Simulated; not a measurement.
# Volume per atom of some solids

Method: HSE06 (plane waves, PAW). References are measured values corrected to a static lattice or taken at low temperature (these still hold zero-point motion).

Values in Å³/atom.

```
solid                       reference  HSE06  error (%)
--------------------------  ---------  -----  ---------
hcp Cd                        21.01*†  22.60       +7.6
hcp Os                        13.85*†  13.80       -0.4
hcp Sc                        24.77*†  25.29       +2.1
hcp Hf                        22.30*†  22.76       +2.1
hcp Mg                        22.65*†  22.90       +1.1
hcp Zr                        23.18*†  23.51       +1.4
hcp Re                        14.62*†  14.54       -0.5
body-centred tetragonal In    25.70*†  26.77       +4.2
hcp Zn                        14.86*†  15.52       +4.4
wurtzite ZnO                   11.89†  11.94       +0.4
hcp Ti                        17.50*†  17.20       -1.7
```

Over these 11 solids the mean error is +1.9 %, the mean absolute error 2.4 % (median 1.7 %), and the worst case hcp Cd at +7.6 %; the value is above the reference in 8 of 11 cases.

A star marks references brought to a static lattice; the others are low-temperature values that still hold zero-point motion, which matters most for light elements.

Spin–orbit coupling is left out, also for the solids with elements from indium on (hcp Os, hcp Hf, hcp Re, body-centred tetragonal In); its size isn't shown.

† marks references with one source in our tables, § those from which another value on file, of any temperature, differs by over 15 %.

Differences are worked out from the printed values.

Caveats: exact exchange on metals is sensitive to the k mesh and can open a false gap (hcp Cd, hcp Os, hcp Sc, hcp Hf, hcp Mg, hcp Zr and 4 more). The program's density-functional and Hartree–Fock values are scalar-relativistic unless marked +SOC, with PAW data made under PBE.

The program's runs of these crystals have no spin polarisation. A magnetic state wasn't tried for hcp Sc, hcp Ti with meta-GGA or hybrid levels, which favour moments.

Not in this set, of the solids of all kinds but layered and molecular ones with a reference value in our tables and a result at some level: 222 for a reference at room or unstated temperature (Ag2O3 (Fdd2, No. 43), Ag2PdO2 (Immm, No. 71), AgF2 (Pbca, No. 61), chalcopyrite AgInTe2, AgTe4Au (P2/c, No. 13) and 217 more); 53 for a published cell of unstated conditions (Al2CdS4 (I-4, No. 82), Al2Cu (I4/mcm, No. 140), Al3Ni2 (P-3m1, No. 164), AlCl3 (C2/m, No. 12), AlCr2C (P6₃/mmc, No. 194) and 48 more); 10 for a cell known from the COD alone (corundum Cr2O3, rutile MgH2, V2O5 (Pmmn, No. 59, 14 atoms in the cell), C (R-3m, No. 166, 4 atoms in the cell; start COD 1000065), TiNCl (Pmmn, No. 59, 6 atoms in the cell; start COD 1537490) and 5 more); 7 for no value at HSE06 (not run, a failed fit, an unstable or unbound cell, or a value held back for tests); 5 for a high-temperature or high-pressure phase (corundum In2O3, rutile NbO2, quartz-high SiO2, wurtzite ZnS, ZrO2 (P4₂/nmc, No. 137)); 1 for a magnetic order that the level lost (HSE06) (antiferromagnetic (type II) rock-salt NiO). These can be a level's worst cases. At least 103 more with a reference value are held back for tests. The metals Ce to Yb are counted apart.

References as tabulated in Lejaeghere et al. (2013), arXiv:1204.2733; arXiv:1206.3780.
